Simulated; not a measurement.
# AlH₃Cl (doublet): one geometry, many settings at distance Al1–H4 along a hydrogen transfer = 1.940 Å

Aim: run AlH₃Cl (doublet) at one geometry under a spread of methods and options, and see what each costs and gives.

Computed with an electronic-structure code, Gaussian basis. Level: the settings change from run to run.

13 further runs of the same task are left out: 9 for a known fault of the program, 1 for a mislabelled method, 1 that didn't finish, 2 set aside as unsound or not needed.

**1. The geometry**

The geometry derives from fragments relaxed apart (PBE0/def2-TZVP) and kept rigid, so it is no stationary point. A hydrogen atom is moved between rigid fragments.

5 atoms, charge 0, spin multiplicity 2.

Atoms are counted from 1 here; the program's logs count them from 0.

Bond lengths: Al1–H2 1.586 Å, Al1–H3 1.586 Å, Al1–H4 1.940 Å. Angles: H2–Al1–H3 120.0°, H2–Al1–H4 120.0°, H3–Al1–H4 120.0°.

**2. HF/def2-SVP**

The input, in.yaml:

```yaml
crystal:
  periodic: [false, false, false]
  atoms:
    - {symbol: Al, position_ang: [-2.043537, 0.000000, 0.000000]}
    - {symbol: H, position_ang: [-2.836461, 1.373384, 0.000000]}
    - {symbol: H, position_ang: [-2.836461, -1.373384, 0.000000]}
    - {symbol: H, position_ang: [-0.103537, 0.000000, 0.000000]}
    - {symbol: Cl, position_ang: [1.719463, 0.000000, 0.000000]}
basis:
  gaussian: {orbitals: def2-SVP}
magnetization: {spin_polarized: true, initial_magnetization: 1}
hamiltonian: {xc: hf}
scf: {lower_state_search: full}
output: {forces: true, orbitals: {seedname: orbitals}}
```

Launch:

```console
$ dft run in.yaml --threads 1 --pin off --events-out ev --progress --plain --max-ram 2393MiB
```

What it wrote:

```text
Functional definition: HF
  name "HF"
  cite "Fock, Z. Phys. 61, 126 (1930) doi:10.1007/BF01340294"
  parent pbe
  exchange = exact_x
  correlation = 0
474 factors; integrals over basis functions are off by at most 1.9e-3 eV
mean field evaluation 1: about -19123.8525 eV, gradient 1.2e1 eV
mean field evaluation 2: about -19123.8553 eV, gradient 1.2e1 eV
mean field evaluation 4: about -19125.4525 eV, gradient 2.1e0 eV
mean field evaluation 8: about -19125.6486 eV, gradient 1.8e-1 eV
mean field evaluation 16: about -19125.1286 eV, gradient 1.5e0 eV
mean field evaluation 32: about -19124.6964 eV, gradient 5.5e0 eV
mean field evaluation 64: about -19124.4027 eV, gradient 8.9e-1 eV
mean field -19125.64977104 eV, -702.8546652547 hartree, gradient 1.8e-5 eV, S^2 0.791640; 5 other end points of the search recorded, 0 dependent functions left out
the calculation of the forces begins
reference -19125.64977104 eV, -702.8546652547 hartree; 17, 16 occupied and 34, 35 virtual orbitals, 474 factors
Total energy: -19125.64977104 eV, -702.8546652547 hartree
Atom 0 at    -2.043537     0.000000     0.000000 Å, force     1.148089    -0.000000    -0.000000 eV/Å
Atom 1 at    -2.836461     1.373384     0.000000 Å, force     0.267931    -0.099234    -0.000000 eV/Å
Atom 2 at    -2.836461    -1.373384     0.000000 Å, force     0.267931     0.099234    -0.000000 eV/Å
Atom 3 at    -0.103537     0.000000     0.000000 Å, force    -1.121311     0.000000     0.000000 eV/Å
Atom 4 at     1.719463     0.000000     0.000000 Å, force    -0.562640    -0.000000    -0.000000 eV/Å
Dipole moment:    -0.595552     0.000000    -0.000000 e Å
```

Run time: 2.2 s. Hardware: 1 thread of Arm Neoverse N1, shared host.

From the report: ⟨S²⟩ of the determinant 0.792 (pure doublet: 0.75).

**3. HF/cc-pVDZ**

in.yaml: that of step 2 with these lines changed.

```diff
@@ -9,6 +9,7 @@
 basis:
-  gaussian: {orbitals: def2-SVP}
+  gaussian: {orbitals: cc-pVDZ}
 magnetization: {spin_polarized: true, initial_magnetization: 1}
 hamiltonian: {xc: hf}
+accuracy: high
 scf: {lower_state_search: full}
-output: {forces: true, orbitals: {seedname: orbitals}}
+output: {orbitals: {seedname: orbitals}}
```

The command is unchanged.

What it wrote:

```text
Functional definition: HF
  name "HF"
  cite "Fock, Z. Phys. 61, 126 (1930) doi:10.1007/BF01340294"
  parent pbe
  exchange = exact_x
  correlation = 0
1063 factors; integrals over basis functions are off by at most 1.0e-8 eV
mean field evaluation 1: about -19130.1586 eV, gradient 1.1e1 eV
mean field evaluation 2: about -19130.1800 eV, gradient 1.2e1 eV
mean field evaluation 4: about -19131.7351 eV, gradient 2.0e0 eV
mean field evaluation 8: about -19131.9188 eV, gradient 1.9e-1 eV
mean field evaluation 16: about -19131.9203 eV, gradient 2.7e-8 eV
mean field evaluation 32: about -19130.5083 eV, gradient 6.1e-1 eV
mean field evaluation 64: about -19130.5242 eV, gradient 4.2e-3 eV
mean field evaluation 96: about -19127.3686 eV, gradient 2.0e-1 eV
mean field evaluation 128: about -19131.3234 eV, gradient 5.8e0 eV
mean field -19131.92027385 eV, -703.0851019826 hartree, gradient 2.7e-8 eV, S^2 0.791774; 5 other end points of the search recorded, 0 dependent functions left out
reference -19131.92027385 eV, -703.0851019826 hartree; 17, 16 occupied and 34, 35 virtual orbitals, 1063 factors
Total energy: -19131.92027385 eV, -703.0851019826 hartree
```

Wall time 4.6 s (1 thread of Arm Neoverse N1, shared host).

From the report: ⟨S²⟩ of the determinant 0.792 (pure doublet: 0.75).

**4. MP2 on UHF/cc-pVDZ**

in.yaml: that of step 3 with these lines changed.

```diff
@@ -11,5 +11,2 @@
 magnetization: {spin_polarized: true, initial_magnetization: 1}
-hamiltonian: {xc: hf}
-accuracy: high
-scf: {lower_state_search: full}
-output: {orbitals: {seedname: orbitals}}
+correlation: {method: mp2, electrons: valence}
```

Launched as before.

What it wrote (excerpt; [...] marks lines left out):

```text
Functional definition: HF
  name "HF"
  cite "Fock, Z. Phys. 61, 126 (1930) doi:10.1007/BF01340294"
  parent pbe
[...]
504 factors; integrals over basis functions are off by at most 2.2e-3 eV
[...]
mean field -19131.92020860 eV, -703.0850995848 hartree, gradient 2.2e-6 eV, S^2 0.791773; 8 other end points of the search recorded, 0 dependent functions left out
10 core orbitals not correlated: weight in the atoms' cores, before any rotation towards them, 1.000 or more for the frozen orbitals, at most 0.000 for the correlated occupied ones
reference -19131.92020860 eV, -703.0850995848 hartree; 7, 6 occupied and 34, 35 virtual orbitals, 504 factors
second order -5.47261754 eV of doubles, -0.00000000 eV of singles
Total energy: -19137.39282614 eV, -703.2862145699 hartree
```

It took 2.6 s on 1 thread of Arm Neoverse N1, shared host.

From the report: ⟨S²⟩ of the determinant 0.792 (pure doublet: 0.75).

**5. CCSDT on UHF/STO-3G**

in.yaml: that of step 4 with these lines changed.

```diff
@@ -9,4 +9,5 @@
 basis:
-  gaussian: {orbitals: cc-pVDZ}
+  gaussian: {orbitals: STO-3G}
 magnetization: {spin_polarized: true, initial_magnetization: 1}
-correlation: {method: mp2, electrons: valence}
+hamiltonian: {pseudopotentials: {relativity: none}}
+correlation: {method: ccsdt, electrons: outside_noble_gas}
```

Launched as before.

What it wrote (excerpt; [...] marks lines left out):

```text
Functional definition: HF
  name "HF"
  cite "Fock, Z. Phys. 61, 126 (1930) doi:10.1007/BF01340294"
  parent pbe
[...]
328 factors; integrals over basis functions are off by at most 4.3e-8 eV
[...]
mean field -18917.75640089 eV, -695.2147248167 hartree, gradient 2.0e-6 eV, S^2 0.787871; 4 other end points of the search recorded, 0 dependent functions left out
determinant -18917.75640089 eV, -695.2147248167 hartree, with singles and doubles -18919.46724198 eV, -695.2775970672 hartree
determinant -18915.88516698 eV, -695.1459582392 hartree, with singles and doubles -18917.73550583 eV, -695.2139569375 hartree
determinant -18915.87792737 eV, -695.1456921882 hartree, with singles and doubles -18917.72858662 eV, -695.2137026614 hartree
10 core orbitals not correlated: weight in the atoms' cores, before any rotation towards them, 0.999 or more for the frozen orbitals, at most 0.000 for the correlated occupied ones
reference -18917.75640089 eV, -695.2147248167 hartree; 7, 6 occupied and 4, 5 virtual orbitals, 328 factors
second order -1.06681931 eV of doubles, -0.00000000 eV of singles
cycle   1  -1.43194274 eV  change   -3.7e-1 eV  update   6.2e-2
[...]
cycle  15  -1.73750390 eV  change   -3.0e-7 eV  update   3.6e-7
Total energy: -18919.49390478 eV, -695.2785769072 hartree
```

Wall time 1.7 s (1 thread of Arm Neoverse N1, shared host).

From the report: ⟨S²⟩ of the determinant 0.788 (pure doublet: 0.75); correlation -1.7375 eV; T1 0.013; largest double amplitude 0.07.

**6. BCCD(T) on ROHF/cc-pVDZ**

in.yaml: that of step 5 with these lines changed.

```diff
@@ -9,5 +9,6 @@
 basis:
-  gaussian: {orbitals: STO-3G}
-magnetization: {spin_polarized: true, initial_magnetization: 1}
-hamiltonian: {pseudopotentials: {relativity: none}}
-correlation: {method: ccsdt, electrons: outside_noble_gas}
+  gaussian: {orbitals: cc-pVDZ}
+magnetization: {spin_polarized: false, initial_magnetization: 1}
+correlation: {method: bccd_t, electrons: outside_noble_gas}
+scf: {omitted_lower_state_checks: [cluster_reference]}
+output: {forces: true}
```

Same command.

What it wrote (excerpt; [...] marks lines left out):

```text
Functional definition: HF
  name "HF"
  cite "Fock, Z. Phys. 61, 126 (1930) doi:10.1007/BF01340294"
  parent pbe
[...]
504 factors; integrals over basis functions are off by at most 2.2e-3 eV
[...]
mean field -19131.69226236 eV, -703.0767227149 hartree, gradient 2.7e-6 eV, S^2 0.750000; 8 other end points of the search recorded, 0 dependent functions left out
10 core orbitals not correlated: weight in the atoms' cores, before any rotation towards them, 1.000 or more for the frozen orbitals, at most 0.000 for the correlated occupied ones
reference -19131.69226236 eV, -703.0767227149 hartree; 7, 6 occupied and 34, 35 virtual orbitals, 504 factors
second order -5.64531494 eV of doubles, -0.11054897 eV of singles
cycle   1  -6.50747387 eV  change   -7.5e-1 eV  update   6.7e-2
[...]
cycle  14  -6.76980627 eV  change   -1.1e-7 eV  update   6.5e-7
perturbative correction -0.11581518 eV, -0.0042561295 hartree
[...]
Total energy: -19138.57788381 eV, -703.3297646360 hartree
Atom 0 at    -2.043537     0.000000     0.000000 Å, force     0.960883     0.000000     0.000000 eV/Å
Atom 1 at    -2.836461     1.373384     0.000000 Å, force     0.183839     0.062926    -0.000000 eV/Å
Atom 2 at    -2.836461    -1.373384     0.000000 Å, force     0.183839    -0.062926     0.000000 eV/Å
Atom 3 at    -0.103537     0.000000     0.000000 Å, force    -0.072740     0.000000    -0.000000 eV/Å
Atom 4 at     1.719463     0.000000     0.000000 Å, force    -1.255819    -0.000000    -0.000000 eV/Å
Dipole moment:    -0.699508     0.000000    -0.000000 e Å
Checks for a lower state left out: cluster_reference
```

Wall time 12 s (1 thread of Arm Neoverse N1, shared host).

From the report: correlation -6.8856 eV; largest double amplitude 0.04.

**7. CCSD(T)/cc-pVDZ**

in.yaml: that of step 6 with these lines changed.

```diff
@@ -11,4 +11,4 @@
 magnetization: {spin_polarized: false, initial_magnetization: 1}
-correlation: {method: bccd_t, electrons: outside_noble_gas}
-scf: {omitted_lower_state_checks: [cluster_reference]}
-output: {forces: true}
+hamiltonian: {xc: {name: B3LYP}}
+correlation: {method: ccsd_t, electrons: outside_noble_gas}
+accuracy: high
```

Same command.

What it wrote (excerpt; [...] marks lines left out):

```text
Functional definition: B3LYP
  name "B3LYP"
  cite "Stephens, Devlin, Chabalowski & Frisch, J. Phys. Chem. 98, 11623 (1994) doi:10.1021/j100096a001"
  cite "Becke, Phys. Rev. A 38, 3098 (1988) doi:10.1103/PhysRevA.38.3098"
  cite "Lee, Yang & Parr, Phys. Rev. B 37, 785 (1988) doi:10.1103/PhysRevB.37.785"
  cite "Vosko, Wilk & Nusair, Can. J. Phys. 58, 1200 (1980) doi:10.1139/p80-159"
[...]
1063 factors; integrals over basis functions are off by at most 1.0e-8 eV
[...]
mean field -19167.36871464 eV, -704.3878081540 hartree, gradient 1.1e-8 eV, S^2 0.750000; 2 other end points of the search recorded, 0 dependent functions left out
[...]
10 core orbitals not correlated: weight in the atoms' cores, before any rotation towards them, 1.000 or more for the frozen orbitals, at most 0.000 for the correlated occupied ones
reference -19131.33780719 eV, -703.0636967277 hartree; 7, 6 occupied and 34, 35 virtual orbitals, 1063 factors
second order -5.88675118 eV of doubles, -0.28103656 eV of singles
cycle   1  -6.77576727 eV  change   -6.1e-1 eV  update   5.9e-2
[...]
cycle  23  -7.02379163 eV  change   2.0e-10 eV  update   1.1e-9
perturbative correction -0.12651279 eV, -0.0046492594 hartree
Total energy: -19138.48811161 eV, -703.3264655685 hartree
```

Wall time 16 s (1 thread of Arm Neoverse N1, shared host).

From the report: correlation -7.1503 eV; T1 0.022; largest double amplitude 0.05. The orbitals are Kohn-Sham ones, so correlation energy and T1 don't compare with those on Hartree-Fock orbitals.

**8. BCCD(T) on ROHF/cc-pVDZ**

in.yaml: that of step 7 with these lines changed.

```diff
@@ -11,4 +11,4 @@
 magnetization: {spin_polarized: false, initial_magnetization: 1}
-hamiltonian: {xc: {name: B3LYP}}
-correlation: {method: ccsd_t, electrons: outside_noble_gas}
+correlation: {method: bccd_t, electrons: outside_noble_gas}
 accuracy: high
+output: {forces: true}
```

The command is unchanged.

What it wrote (excerpt; [...] marks lines left out):

```text
Functional definition: HF
  name "HF"
  cite "Fock, Z. Phys. 61, 126 (1930) doi:10.1007/BF01340294"
  parent pbe
[...]
1063 factors; integrals over basis functions are off by at most 1.0e-8 eV
[...]
mean field -19131.69232581 eV, -703.0767250468 hartree, gradient 1.7e-8 eV, S^2 0.750000; 8 other end points of the search recorded, 0 dependent functions left out
[...]
determinant -19131.69232581 eV, -703.0767250468 hartree, with singles and doubles -19138.46375335 eV, -703.3255704189 hartree
determinant -19130.41226593 eV, -703.0296837139 hartree, with singles and doubles -19136.96407694 eV, -703.2704583275 hartree
determinant -19130.40373373 eV, -703.0293701614 hartree, with singles and doubles -19136.95617026 eV, -703.2701677622 hartree
10 core orbitals not correlated: weight in the atoms' cores, before any rotation towards them, 1.000 or more for the frozen orbitals, at most 0.000 for the correlated occupied ones
reference -19131.69232581 eV, -703.0767250468 hartree; 7, 6 occupied and 34, 35 virtual orbitals, 1063 factors
second order -5.64538701 eV of doubles, -0.11054950 eV of singles
cycle   1  -6.77371032 eV  change   -2.3e-3 eV  update   5.9e-3
[...]
cycle  21  -6.76983440 eV  change   3.6e-10 eV  update  7.9e-10
perturbative correction -0.11581378 eV, -0.0042560777 hartree
[...]
Total energy: -19138.57797398 eV, -703.3297679498 hartree
Atom 0 at    -2.043537     0.000000     0.000000 Å, force     0.960825     0.000000    -0.000000 eV/Å
Atom 1 at    -2.836461     1.373384     0.000000 Å, force     0.183869     0.062873    -0.000000 eV/Å
Atom 2 at    -2.836461    -1.373384     0.000000 Å, force     0.183869    -0.062873     0.000000 eV/Å
Atom 3 at    -0.103537     0.000000     0.000000 Å, force    -0.072806     0.000000    -0.000000 eV/Å
Atom 4 at     1.719463     0.000000     0.000000 Å, force    -1.255757    -0.000000     0.000000 eV/Å
Dipole moment:    -0.699513    -0.000000     0.000000 e Å
```

Wall time 39 s (1 thread of Arm Neoverse N1, shared host); peak memory 0.37 GiB.

From the report: correlation -6.8856 eV; largest double amplitude 0.04.

**9. The runs in one table**

Where basis and cores are those of an earlier UCCSDT(Q)/cc-pVDZ run (-19138.6110 eV), and the state is the same kind, the miss against it is given.

```
                              level         correlated  functions  energy (eV)  from UCCSDT(Q) (meV)   time
                        HF/def2-SVP                            51  -19125.6498                        2.2 s
                         HF/cc-pVDZ                            51  -19131.9203                6690.7  4.6 s
                 MP2 on UHF/cc-pVDZ            valence         51  -19137.3928                1218.2  2.6 s
                CCSDT on UHF/STO-3G  outside noble gas         21  -18919.4939                        1.7 s
            BCCD(T) on ROHF/cc-pVDZ  outside noble gas         51  -19138.5779                  33.1   12 s
CCSD(T)/cc-pVDZ (on B3LYP orbitals)  outside noble gas         51  -19138.4881                 122.9   16 s
            BCCD(T) on ROHF/cc-pVDZ  outside noble gas         51  -19138.5780                  33.0   39 s
```

**10. Results**

| quantity | value |
| --- | --- |
| runs | 7 |
| quickest | CCSDT on UHF/STO-3G, 1.7 s |
| slowest | BCCD(T) on ROHF/cc-pVDZ, 39 s |

**Reading.** Total energies in different bases, with other cores or another treatment of relativity can't be set against each other. BCCD(T) on ROHF/cc-pVDZ took 23 times as long as CCSDT on UHF/STO-3G; the jobs differ in more than the method. Among the correlated runs with a miss given, it spans +33 to +1218 meV. Hartree-Fock, CASSCF and CASCI lack dynamic correlation by design. Cores frozen from Kohn-Sham orbitals shift the total energy.
